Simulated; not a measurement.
Property card for Fe

Fe:
```cif
data_Fe
_chemical_formula_sum 'Fe1'
_space_group_name_H-M_alt 'P 1'
_space_group_IT_number 1
_cell_length_a 2.38282
_cell_length_b 2.38282
_cell_length_c 2.38282
_cell_angle_alpha 109.471
_cell_angle_beta 109.471
_cell_angle_gamma 109.471
loop_
_space_group_symop_operation_xyz
  'x, y, z'
loop_
_atom_site_label
_atom_site_type_symbol
_atom_site_fract_x
_atom_site_fract_y
_atom_site_fract_z
_atom_site_occupancy
Fe1 Fe 0.00000 0.00000 0.00000 1
```
Starting moments (μB, in the order of the atoms Fe): 2.1.

Space group Im-3m (No. 229), bcc (W type); conventional cell a = b = c = 2.751 Å, α = β = γ = 90.00°.

Method: DFT-LDA with PAW potentials. Geometry: relaxed at this level of theory. Other levels are named where they apply.

**Cell and energy**

| Quantity | Value |
|---|---|
| Volume per atom | 10.41 Å³ |
| Density | 8.90 g/cm³ |

**Electronic structure**

| Property | Result |
|---|---|
| Electronic character | metallic (no gap) |
| Density of states at the Fermi level | 0.97 states/eV per atom (mean over ±0.08 eV) |

**Magnetism**

| Item | Value |
|---|---|
| Magnetic order | ferromagnetic |
| Net moment | 2.01 μB per atom |

**Mechanics**

| Property | Result |
|---|---|
| Bulk modulus (Birch–Murnaghan fit) | 251 GPa |
| Pressure derivative B′ | 4.2 |
| Elastic constants (relaxed ions, GPa) | C11 = 352, C12 = 197, C44 = 153 |
| Mechanical stability | stable (all eigenvalues of C positive) |
| Hill bulk and shear moduli | 248 and 117 GPa |
| Young's modulus | 302 GPa |
| Poisson's ratio | 0.30 |
| Debye temperature from the elastic constants | 551 K |

Measured values beside these (the calculation is for a static lattice, so differences also hold thermal and zero-point effects unless the basis says static lattice):

| quantity | measured | LDA | basis and source |
|---|---|---|---|
| a (Å) | 2.853 | 2.751 | static lattice; 0 K; static lattice: zero-point anharmonic expansion removed; as given in Daniel Mejia-Rodriguez, S. B. Trickey, Physical review. B. (2018), arXiv:1807.09216 |
| B₀ (GPa) | 174 | 251 | static lattice; 0 K; corrected for temperature and zero-point phonon effects; as given in H. Levämäki, M. P. J. Punkkinen, K. Kokko et al., Physical Review B (2014), arXiv:1402.3671 |
| C11 (GPa) | 243 | 352 | 0 K or low temperature; 4 K; as given in Xianwei Sha, R. E. Cohen, Physical Review B (2006), arXiv:cond-mat/0612308 |
| C12 (GPa) | 138 | 197 | 0 K or low temperature; 4 K; as given in Xianwei Sha, R. E. Cohen, Physical Review B (2006), arXiv:cond-mat/0612308 |
| C44 (GPa) | 122 | 153 | 0 K or low temperature; 4 K; as given in Xianwei Sha, R. E. Cohen, Physical Review B (2006), arXiv:cond-mat/0612308 |

The LDA relaxation kept the symmetry of its start. Spin order of the final state: ferromagnetic, chosen from 3 collinear starts compared on coarse meshes (ties went to the first, and starts can fall back to one state), not a proven ground state. Textbook magnetic order: ferromagnetic. As this level gives no gap, shear constants depend on the k-mesh and smearing (Fermi–Dirac, 0.1 eV here).

Potentials: the later of the program's two PAW sets.
